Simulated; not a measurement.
For cubic ReO3, LDA (plane waves, PAW) gives:

```
Item                              Value
------------------------------  -------
equilibrium lattice constant a  3.723 Å
bulk modulus                    274 GPa
```

### Question
What does r²SCAN+SOC (plane waves, PAW) give for the same quantities?

### Answer

- lattice constant a: 3.746 Å (grows by 0.6 %)
- bulk modulus: 264 GPa (shrinks by 3.6 %)

For comparison: lattice constant a 3.750 Å (measured, 12 K, no zero-point or thermal correction; as tabulated in Božin et al. (2012), arXiv:1206.7116).

Changes are worked out from the printed values.

Unless a cell is named, each level is at its own relaxed cell (LDA 12.91, r²SCAN+SOC 13.14 Å³/atom).

Levels without +SOC leave out spin–orbit coupling, which shifts energies and cells of such heavy elements.

The program's density-functional and Hartree–Fock values are scalar-relativistic unless marked +SOC, with PAW data made under PBE.
